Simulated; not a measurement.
# CH4MgO: a spread of methods and bases

How do the results and run time of CH4MgO respond when the settings are drawn wide?

Computed with an electronic-structure code, Gaussian basis. Level: the settings change from run to run.

## (1) The geometry

The geometry comes from an earlier relaxation with PBE0-D4 in a triple-zeta def2 set; it is a stationary point, not always the lowest conformer.

SMILES `C[O][MgH]`, 7 atoms, charge 0, spin multiplicity 1.

Atoms are counted from 1 here; the program's logs count them from 0.

Bond lengths: C1–O2 1.376 Å, C1–H4 1.100 Å, C1–H5 1.100 Å, C1–H6 1.100 Å, O2–Mg3 1.763 Å, Mg3–H7 1.690 Å. Angles: O2–C1–H4 111.8°, O2–C1–H5 111.8°, O2–C1–H6 111.8°, H4–C1–H5 107.0°, H4–C1–H6 107.0°, H5–C1–H6 107.0°, C1–O2–Mg3 180.0°, O2–Mg3–H7 180.0°.

## (2) HSE06/def2-mTZVPP

This run has multiplicity 3, finite nuclei, the search for lower states set to off.

in.yaml reads:

```yaml
crystal:
  periodic: [false, false, false]
  atoms:
    - {symbol: C, position_ang: [-0.635049, 0.951282, -0.089411]}
    - {symbol: O, position_ang: [0.128275, -0.189080, 0.009284]}
    - {symbol: Mg, position_ang: [1.107294, -1.649766, 0.134956]}
    - {symbol: H, position_ang: [-0.913284, 1.167886, -1.131210]}
    - {symbol: H, position_ang: [-0.101646, 1.834334, 0.291872]}
    - {symbol: H, position_ang: [-1.570386, 0.867767, 0.483158]}
    - {symbol: H, position_ang: [2.046097, -3.050424, 0.255452]}
basis:
  gaussian: {orbitals: def2-mTZVPP, nuclear_model: gaussian}
magnetization: {spin_polarized: true, initial_magnetization: 2}
hamiltonian: {xc: {name: HSE06}}
scf: {lower_state_search: off}
output: {forces: true}
```

The run is started by

```console
$ dft run in.yaml --threads 2 --pin off --events-out ev --progress --plain --max-ram 32768MiB --backend cpu
```

The program printed:

```text
Functional definition: HSE06
  name "HSE06"
  cite "Heyd, Scuseria & Ernzerhof, J. Chem. Phys. 118, 8207 (2003) doi:10.1063/1.1564060"
  cite "Krukau, Vydrov, Izmaylov & Scuseria, J. Chem. Phys. 125, 224106 (2006) doi:10.1063/1.2404663"
  cite "Heyd & Scuseria, J. Chem. Phys. 120, 7274 (2004) doi:10.1063/1.1668634"
  cite "Ernzerhof & Perdew, J. Chem. Phys. 109, 3313 (1998) doi:10.1063/1.476928"
  cite "Perdew, Burke & Ernzerhof, Phys. Rev. Lett. 77, 3865 (1996) doi:10.1103/PhysRevLett.77.3865"
  parent pbe
  parameter a = 0.25
  parameter omega = 0.11/bohr
  # The whole range is PBE's own exchange, as in plane waves. The composition of these papers is wPBEh.
  exchange = pbe_x - a*pbe_x_sr(omega) + a*exact_x_sr(omega)
  correlation = pbe_c
these checks for a lower state are left out or cut short: stability, starts, cluster_reference, orbital_swaps, neighbouring_geometries, increment
732 factors; integrals over basis functions are off by at most 1.1e-3 eV
63 factors; integrals over basis functions are off by at most 8.8e-7 eV
mean field evaluation 1: about -8571.6541 eV, gradient 4.9e1 eV
mean field evaluation 2: about -8458.1451 eV, gradient 1.3e2 eV
mean field evaluation 4: about -8581.8709 eV, gradient 1.3e1 eV
mean field evaluation 8: about -8582.5086 eV, gradient 5.7e-2 eV
mean field evaluation 16: about -8582.9136 eV, gradient 1.4e-1 eV
mean field -8582.91500341 eV, -315.4163086665 hartree, gradient 9.1e-6 eV, S^2 2.005061; 0 other end points of the search recorded, 0 dependent functions left out
the calculation of the forces begins
reference -8582.91505588 eV, -315.4163105946 hartree; 16, 14 occupied and 61, 63 virtual orbitals, 732 factors
Total energy: -8582.91505588 eV, -315.4163105946 hartree
Atom 0 at    -0.635049     0.951282    -0.089411 Å, force    -0.115914    -0.294450    -0.173076 eV/Å
Atom 1 at     0.128275    -0.189080     0.009284 Å, force    -2.004481     2.466575    -0.323645 eV/Å
Atom 2 at     1.107294    -1.649766     0.134956 Å, force     0.346959    -0.496042     0.048704 eV/Å
Atom 3 at    -0.913284     1.167886    -1.131210 Å, force     0.261236     0.012438    -0.058049 eV/Å
Atom 4 at    -0.101646     1.834334     0.291872 Å, force     0.118742     0.050428     0.075424 eV/Å
Atom 5 at    -1.570386     0.867767     0.483158 Å, force     0.148976    -0.047765     0.243663 eV/Å
Atom 6 at     2.046097    -3.050424     0.255452 Å, force     1.244482    -1.691184     0.186979 eV/Å
Dipole moment:    -0.224939     0.322723    -0.028987 e Å
Checks for a lower state left out: stability, starts, cluster_reference, orbital_swaps, neighbouring_geometries, increment
```

It took 4.2 s on 2 threads, shared host.

Largest force 3.195 eV/Å, dipole 1.89 D, ⟨S²⟩ 2.005.

## (3) PBE-QIDH/aug-cc-pVTZ

Options: atoms shaken by 0.03 Å, relativity set to none, high accuracy.

in.yaml reads:

```yaml
crystal:
  periodic: [false, false, false]
  atoms:
    - {symbol: C, position_ang: [-0.605866, 0.947900, -0.059633]}
    - {symbol: O, position_ang: [0.110894, -0.243179, -0.032533]}
    - {symbol: Mg, position_ang: [1.082189, -1.676254, 0.127207]}
    - {symbol: H, position_ang: [-0.961150, 1.121951, -1.083514]}
    - {symbol: H, position_ang: [-0.102543, 1.822918, 0.268422]}
    - {symbol: H, position_ang: [-1.540100, 0.881913, 0.484124]}
    - {symbol: H, position_ang: [2.041984, -3.043649, 0.243125]}
basis:
  gaussian: {orbitals: aug-cc-pVTZ}
hamiltonian: {xc: {name: PBE-QIDH}, pseudopotentials: {relativity: none}}
accuracy: high
output: {forces: true}
```

The command is unchanged.

The program printed:

```text
Functional definition: PBE-QIDH
  name "PBE-QIDH"
  cite "Brémond, Sancho-García, Pérez-Jiménez & Adamo, J. Chem. Phys. 141, 031101 (2014) doi:10.1063/1.4890314"
  cite "Perdew, Burke & Ernzerhof, Phys. Rev. Lett. 77, 3865 (1996) doi:10.1103/PhysRevLett.77.3865"
  parameter a = 3^(-1/3)
  parameter c = 1/3
  exchange = (1 - a)*pbe_x + a*exact_x
  correlation = (1 - c)*pbe_c + c*(mp2_os + mp2_ss)
3425 factors; integrals over basis functions are off by at most 3.2e-9 eV
mean field evaluation 1: about -8576.7912 eV, gradient 4.7e1 eV
mean field evaluation 2: about -8576.7985 eV, gradient 4.7e1 eV
mean field evaluation 4: about -8581.1352 eV, gradient 4.8e0 eV
mean field evaluation 8: about -8581.1822 eV, gradient 1.9e-1 eV
mean field evaluation 16: about -8581.1824 eV, gradient 6.3e-6 eV
mean field -8581.18239654 eV, -315.3526365387 hartree, gradient 1.0e-8 eV, S^2 0.000000; 0 other end points of the search recorded, 0 dependent functions left out
3 core orbitals not correlated: weight in the atoms' cores, before any rotation towards them, 1.000 or more for the frozen orbitals, at most 0.000 for the correlated occupied ones
reference -8581.18239849 eV, -315.3526366103 hartree; 12, 12 occupied and 219, 219 virtual orbitals, 3425 factors
second order -15.33503019 eV of doubles, -0.00000000 eV of singles
the calculation of the forces begins
Total energy: -8586.29407522 eV, -315.5404872653 hartree
Atom 0 at    -0.605866     0.947900    -0.059633 Å, force    -1.006411    -1.447559    -1.354769 eV/Å
Atom 1 at     0.110894    -0.243179    -0.032533 Å, force    -0.302733     1.120967     0.352600 eV/Å
Atom 2 at     1.082189    -1.676254     0.127207 Å, force     0.199544    -0.250137     0.009406 eV/Å
Atom 3 at    -0.961150     1.121951    -1.083514 Å, force     0.298967     0.244428    -0.003371 eV/Å
Atom 4 at    -0.102543     1.822918     0.268422 Å, force     0.882176     0.585255     0.399242 eV/Å
Atom 5 at    -1.540100     0.881913     0.484124 Å, force    -0.116843    -0.158741     0.583090 eV/Å
Atom 6 at     2.041984    -3.043649     0.243125 Å, force     0.045301    -0.094212     0.013801 eV/Å
Dipole moment:    -0.045410     0.056224     0.027564 e Å
```

It took 62 s on 2 threads, shared host; peak memory 1.4 GiB.

Largest force 2.223 eV/Å, dipole 0.37 D.

## (4) SPW92/def2-mTZVPP

Options: multiplicity 3.

in.yaml reads:

```yaml
crystal:
  periodic: [false, false, false]
  atoms:
    - {symbol: C, position_ang: [-0.635049, 0.951282, -0.089411]}
    - {symbol: O, position_ang: [0.128275, -0.189080, 0.009284]}
    - {symbol: Mg, position_ang: [1.107294, -1.649766, 0.134956]}
    - {symbol: H, position_ang: [-0.913284, 1.167886, -1.131210]}
    - {symbol: H, position_ang: [-0.101646, 1.834334, 0.291872]}
    - {symbol: H, position_ang: [-1.570386, 0.867767, 0.483158]}
    - {symbol: H, position_ang: [2.046097, -3.050424, 0.255452]}
basis:
  gaussian: {orbitals: def2-mTZVPP}
magnetization: {spin_polarized: true, initial_magnetization: 2}
hamiltonian: {xc: {name: SPW92}}
output: {forces: true}
```

The command is unchanged.

The program printed:

```text
Functional definition: SPW92
  name "SPW92"
  cite "Dirac, Proc. Camb. Phil. Soc. 26, 376 (1930) doi:10.1017/S0305004100016108"
  cite "Slater, Phys. Rev. 81, 385 (1951) doi:10.1103/PhysRev.81.385"
  cite "Perdew & Wang, Phys. Rev. B 45, 13244 (1992) doi:10.1103/PhysRevB.45.13244"
  exchange = slater_x
  correlation = pw_c
752 factors; their error is unknown
mean field evaluation 1: about -8522.2652 eV, gradient 6.0e1 eV
mean field evaluation 2: about -8277.9356 eV, gradient 1.7e2 eV
mean field evaluation 4: about -8527.2161 eV, gradient 5.1e1 eV
mean field evaluation 8: about -8536.4496 eV, gradient 1.6e1 eV
mean field evaluation 16: about -8538.8731 eV, gradient 1.4e-1 eV
mean field evaluation 32: about -8538.8756 eV, gradient 3.5e-4 eV
mean field evaluation 64: about -8538.3914 eV, gradient 7.3e0 eV
mean field evaluation 96: about -8538.8756 eV, gradient 6.7e-9 eV
mean field evaluation 128: about -8538.8748 eV, gradient 1.9e-1 eV
mean field -8538.87556757 eV, -313.7978892504 hartree, gradient 2.7e-8 eV, S^2 2.001311; 8 other end points of the search recorded, 0 dependent functions left out
the calculation of the forces begins
reference -8538.87561119 eV, -313.7978908535 hartree; 16, 14 occupied and 61, 63 virtual orbitals, 752 factors
Total energy: -8538.87561119 eV, -313.7978908535 hartree
Atom 0 at    -0.635049     0.951282    -0.089411 Å, force     0.539386    -0.672882     0.455403 eV/Å
Atom 1 at     0.128275    -0.189080     0.009284 Å, force    -1.658797     2.502274     0.038377 eV/Å
Atom 2 at     1.107294    -1.649766     0.134956 Å, force     0.137591    -0.208737     0.000907 eV/Å
Atom 3 at    -0.913284     1.167886    -1.131210 Å, force    -0.110503     0.060012    -0.467440 eV/Å
Atom 4 at    -0.101646     1.834334     0.291872 Å, force     0.356196     0.274281    -0.093745 eV/Å
Atom 5 at    -1.570386     0.867767     0.483158 Å, force    -0.408384    -0.233377     0.002837 eV/Å
Atom 6 at     2.046097    -3.050424     0.255452 Å, force     1.144511    -1.721570     0.063661 eV/Å
Dipole moment:    -0.180913     0.268568    -0.021922 e Å
```

Wall time 8 s (2 threads, shared host).

Largest force 3.002 eV/Å, dipole 1.56 D, ⟨S²⟩ 2.001.

## (5) LC-wPBE/aug-cc-pVDZ

in.yaml: that of step 4 with these lines changed.

```diff
@@ -11,5 +11,4 @@
 basis:
-  gaussian: {orbitals: def2-mTZVPP}
-magnetization: {spin_polarized: true, initial_magnetization: 2}
-hamiltonian: {xc: {name: SPW92}}
+  gaussian: {orbitals: aug-cc-pVDZ}
+hamiltonian: {xc: {name: LC-wPBE}}
 output: {forces: true}
```

Launched as before.

The program printed:

```text
Functional definition: LC-wPBE
  name "LC-wPBE"
  cite "Vydrov & Scuseria, J. Chem. Phys. 125, 234109 (2006) doi:10.1063/1.2409292"
  cite "Heyd & Scuseria, J. Chem. Phys. 120, 7274 (2004) doi:10.1063/1.1668634"
  cite "Ernzerhof & Perdew, J. Chem. Phys. 109, 3313 (1998) doi:10.1063/1.476928"
  cite "Perdew, Burke & Ernzerhof, Phys. Rev. Lett. 77, 3865 (1996) doi:10.1103/PhysRevLett.77.3865"
  parent pbe
  parameter omega = 0.4/bohr
  exchange = pbe_x_sr(omega) + exact_x_lr(omega)
  correlation = pbe_c
990 factors; their error is unknown
532 factors; integrals over basis functions are off by at most 4.1e-5 eV
mean field evaluation 1: about -8584.7499 eV, gradient 5.2e1 eV
mean field evaluation 2: about -8582.1958 eV, gradient 6.8e1 eV
mean field evaluation 4: about -8590.4415 eV, gradient 2.1e0 eV
mean field evaluation 8: about -8590.4564 eV, gradient 7.0e-2 eV
mean field evaluation 16: about -8590.4198 eV, gradient 3.2e-5 eV
mean field -8590.41981963 eV, -315.6921055757 hartree, gradient 3.2e-5 eV, S^2 0.000000; 0 other end points of the search recorded, 0 dependent functions left out
the calculation of the forces begins
reference -8590.41981964 eV, -315.6921055760 hartree; 15, 15 occupied and 94, 94 virtual orbitals, 990 factors
Total energy: -8590.41981964 eV, -315.6921055760 hartree
Atom 0 at    -0.635049     0.951282    -0.089411 Å, force    -0.093389     0.139731    -0.012200 eV/Å
Atom 1 at     0.128275    -0.189080     0.009284 Å, force    -0.014864     0.022118    -0.001869 eV/Å
Atom 2 at     1.107294    -1.649766     0.134956 Å, force     0.140564    -0.209783     0.018066 eV/Å
Atom 3 at    -0.913284     1.167886    -1.131210 Å, force    -0.020746     0.010173    -0.107826 eV/Å
Atom 4 at    -0.101646     1.834334     0.291872 Å, force     0.064104     0.079863     0.040951 eV/Å
Atom 5 at    -1.570386     0.867767     0.483158 Å, force    -0.089490    -0.021391     0.061062 eV/Å
Atom 6 at     2.046097    -3.050424     0.255452 Å, force     0.013820    -0.020711     0.001817 eV/Å
Dipole moment:    -0.023840     0.035746    -0.003144 e Å
```

Wall time 2.1 s (2 threads, shared host).

Largest force 0.253 eV/Å, dipole 0.21 D.

## (6) revPBE/STO-3G

Set apart from the defaults: atoms shaken by 0.15 Å, high accuracy.

in.yaml reads:

```yaml
crystal:
  periodic: [false, false, false]
  atoms:
    - {symbol: C, position_ang: [-0.607389, 0.971450, -0.024611]}
    - {symbol: O, position_ang: [0.040999, -0.099017, 0.033217]}
    - {symbol: Mg, position_ang: [1.007581, -1.922335, -0.095461]}
    - {symbol: H, position_ang: [-0.865681, 1.135878, -0.985211]}
    - {symbol: H, position_ang: [-0.251859, 1.646985, 0.241686]}
    - {symbol: H, position_ang: [-1.658231, 1.086746, 0.543995]}
    - {symbol: H, position_ang: [2.040962, -2.978475, 0.329432]}
basis:
  gaussian: {orbitals: STO-3G}
hamiltonian: {xc: {name: revPBE}}
accuracy: high
```

The command is unchanged.

The program printed:

```text
Functional definition: revPBE
  name "revPBE"
  cite "Zhang & Yang, Phys. Rev. Lett. 80, 890 (1998) doi:10.1103/PhysRevLett.80.890"
  cite "Perdew, Burke & Ernzerhof, Phys. Rev. Lett. 77, 3865 (1996) doi:10.1103/PhysRevLett.77.3865"
  parameter kappa = 1.245
  parameter beta = 0.06672455060314922
  exchange = pbe_x(kappa = kappa, mu = beta*pi^2/3)
  correlation = pbe_c(beta = beta)
409 factors; integrals over basis functions are off by at most 1.1e-8 eV
mean field evaluation 1: about -8471.8402 eV, gradient 3.1e1 eV
mean field evaluation 2: about -8389.3500 eV, gradient 1.6e2 eV
mean field evaluation 4: about -8475.2353 eV, gradient 7.0e0 eV
mean field evaluation 8: about -8475.3844 eV, gradient 1.2e-1 eV
mean field evaluation 16: about -8475.3844 eV, gradient 2.6e-6 eV
mean field -8475.38444459 eV, -311.4646335168 hartree, gradient 2.6e-8 eV, S^2 0.000000; 0 other end points of the search recorded, 0 dependent functions left out
reference -8475.38444734 eV, -311.4646336180 hartree; 15, 15 occupied and 8, 8 virtual orbitals, 409 factors
Total energy: -8475.38444734 eV, -311.4646336180 hartree
```

Wall time 0.91 s (2 threads, shared host).

## (7) LC-wPBE/aug-cc-pVTZ

Set apart from the defaults: atoms shaken by 0.03 Å, a grid of angular degree 47.

in.yaml reads:

```yaml
crystal:
  periodic: [false, false, false]
  atoms:
    - {symbol: C, position_ang: [-0.634456, 0.904033, -0.024309]}
    - {symbol: O, position_ang: [0.194849, -0.263287, -0.024225]}
    - {symbol: Mg, position_ang: [1.064103, -1.652634, 0.126365]}
    - {symbol: H, position_ang: [-0.868864, 1.201367, -1.085412]}
    - {symbol: H, position_ang: [-0.128432, 1.792585, 0.308570]}
    - {symbol: H, position_ang: [-1.546753, 0.851311, 0.502191]}
    - {symbol: H, position_ang: [2.065138, -3.068303, 0.300045]}
basis:
  gaussian: {orbitals: aug-cc-pVTZ, final_grid: {core_spheres: 20, valence_spheres: 16, degree: 47}}
hamiltonian: {xc: {name: LC-wPBE}}
```

Launched as before.

The program printed:

```text
Functional definition: LC-wPBE
  name "LC-wPBE"
  cite "Vydrov & Scuseria, J. Chem. Phys. 125, 234109 (2006) doi:10.1063/1.2409292"
  cite "Heyd & Scuseria, J. Chem. Phys. 120, 7274 (2004) doi:10.1063/1.1668634"
  cite "Ernzerhof & Perdew, J. Chem. Phys. 109, 3313 (1998) doi:10.1063/1.476928"
  cite "Perdew, Burke & Ernzerhof, Phys. Rev. Lett. 77, 3865 (1996) doi:10.1103/PhysRevLett.77.3865"
  parent pbe
  parameter omega = 0.4/bohr
  exchange = pbe_x_sr(omega) + exact_x_lr(omega)
  correlation = pbe_c
1020 factors; their error is unknown
533 factors; integrals over basis functions are off by at most 4.1e-5 eV
mean field evaluation 1: about -8585.5408 eV, gradient 5.6e1 eV
mean field evaluation 2: about -8583.4414 eV, gradient 6.9e1 eV
mean field evaluation 4: about -8591.2004 eV, gradient 2.3e0 eV
mean field evaluation 8: about -8591.2137 eV, gradient 8.8e-2 eV
mean field evaluation 16: about -8591.1593 eV, gradient 6.1e-5 eV
mean field -8591.15931201 eV, -315.7192814196 hartree, gradient 6.1e-5 eV, S^2 0.000000; 0 other end points of the search recorded, 0 dependent functions left out
reference -8591.15931202 eV, -315.7192814199 hartree; 15, 15 occupied and 219, 219 virtual orbitals, 1020 factors
Total energy: -8591.15931202 eV, -315.7192814199 hartree
```

Run time: 4.9 s. Hardware: 2 threads, shared host; peak memory 0.46 GiB.

## (8) PBE-QIDH/cc-pVTZ

This run has relativity set to none.

in.yaml reads:

```yaml
crystal:
  periodic: [false, false, false]
  atoms:
    - {symbol: C, position_ang: [-0.635049, 0.951282, -0.089411]}
    - {symbol: O, position_ang: [0.128275, -0.189080, 0.009284]}
    - {symbol: Mg, position_ang: [1.107294, -1.649766, 0.134956]}
    - {symbol: H, position_ang: [-0.913284, 1.167886, -1.131210]}
    - {symbol: H, position_ang: [-0.101646, 1.834334, 0.291872]}
    - {symbol: H, position_ang: [-1.570386, 0.867767, 0.483158]}
    - {symbol: H, position_ang: [2.046097, -3.050424, 0.255452]}
basis:
  gaussian: {orbitals: cc-pVTZ}
hamiltonian: {xc: {name: PBE-QIDH}, pseudopotentials: {relativity: none}}
output: {forces: true}
```

Launched as before.

The program printed:

```text
Functional definition: PBE-QIDH
  name "PBE-QIDH"
  cite "Brémond, Sancho-García, Pérez-Jiménez & Adamo, J. Chem. Phys. 141, 031101 (2014) doi:10.1063/1.4890314"
  cite "Perdew, Burke & Ernzerhof, Phys. Rev. Lett. 77, 3865 (1996) doi:10.1103/PhysRevLett.77.3865"
  parameter a = 3^(-1/3)
  parameter c = 1/3
  exchange = (1 - a)*pbe_x + a*exact_x
  correlation = (1 - c)*pbe_c + c*(mp2_os + mp2_ss)
852 factors; integrals over basis functions are off by at most 1.0e-3 eV
mean field evaluation 1: about -8577.3399 eV, gradient 4.4e1 eV
mean field evaluation 2: about -8577.3517 eV, gradient 4.4e1 eV
mean field evaluation 4: about -8581.1589 eV, gradient 3.7e0 eV
mean field evaluation 8: about -8581.1904 eV, gradient 2.9e-2 eV
mean field evaluation 16: about -8581.1904 eV, gradient 3.1e-6 eV
mean field -8581.19039581 eV, -315.3529305061 hartree, gradient 3.1e-6 eV, S^2 0.000000; 0 other end points of the search recorded, 0 dependent functions left out
3 core orbitals not correlated: weight in the atoms' cores, before any rotation towards them, 1.000 or more for the frozen orbitals, at most 0.000 for the correlated occupied ones
reference -8581.19041208 eV, -315.3529311043 hartree; 12, 12 occupied and 135, 135 virtual orbitals, 852 factors
second order -14.80249904 eV of doubles, -0.00000000 eV of singles
the calculation of the forces begins
Total energy: -8586.12457843 eV, -315.5342583731 hartree
Atom 0 at    -0.635049     0.951282    -0.089411 Å, force    -0.035264     0.052861    -0.004654 eV/Å
Atom 1 at     0.128275    -0.189080     0.009284 Å, force    -0.057503     0.086159    -0.007559 eV/Å
Atom 2 at     1.107294    -1.649766     0.134956 Å, force    -0.014508     0.021603    -0.001842 eV/Å
Atom 3 at    -0.913284     1.167886    -1.131210 Å, force     0.053678    -0.040753     0.206207 eV/Å
Atom 4 at    -0.101646     1.834334     0.291872 Å, force    -0.107117    -0.172778    -0.075720 eV/Å
Atom 5 at    -1.570386     0.867767     0.483158 Å, force     0.183821     0.018520    -0.113509 eV/Å
Atom 6 at     2.046097    -3.050424     0.255452 Å, force    -0.023107     0.034388    -0.002924 eV/Å
Dipole moment:    -0.029267     0.043821    -0.003831 e Å
```

Run time: 7 s. Hardware: 2 threads, shared host; peak memory 0.51 GiB.

Largest force 0.217 eV/Å, dipole 0.25 D.

[end of part 1 of 2]
